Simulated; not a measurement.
We consider rock-salt RbI, described by RPBE (PAW).

Numerical settings: plane-wave cutoff 520 eV, 8×8×8 k mesh, Fermi–Dirac smearing 0.01 eV, scalar-relativistic PAW data made under PBE.

A third-order Birch–Murnaghan fit to the energies gives V0 = 58.225 Å³/atom, B0 = 7.17 GPa, B′ = 4.6.

| V (Å³/atom) | P (GPa) |
|---|---|
| 54.735 | 0.511 |
| 55.899 | 0.321 |
| 57.064 | 0.151 |
| 58.228 | 0.000 |
| 59.393 | [?] |
| 60.558 | -0.257 |
| 61.722 | [?] |

Problem. Estimate the withheld pressures from this fit; the answers are the runs' own values.

Solution. 
- 59.393, P (GPa): -0.136
- 61.722, P (GPa): -0.366

The formula P = (3/2) B0 (x^(7/3) − x^(5/3)) [1 + (3/4)(B′ − 4)(x^(2/3) − 1)] with x = V0/V meets the computed pressures within 0.01 GPa when these rounded values are put in.

Measured, for comparison: bulk modulus 13.1 GPa (4 K, zero-point motion not removed; as tabulated in Doll and Stoll (1998), arXiv:cond-mat/9801031); equilibrium volume per atom 47.89 Å³/atom (low temperature, zero-point motion not removed; as tabulated in Doll and Stoll (1998), arXiv:cond-mat/9801031). Computed (rounded) less measured: bulk modulus -45 %, equilibrium volume per atom +21.6 %.

Note: the cell is over a tenth larger than the published one: the level's own overestimate first of all, though another phase or state, or a fault of the published cell, is possible.

Spin–orbit coupling is not included.

The computed numbers hold no vibrational or temperature effects.

Cost on a shared machine: around 50 core-seconds (rough).

The program is an electronic-structure code.
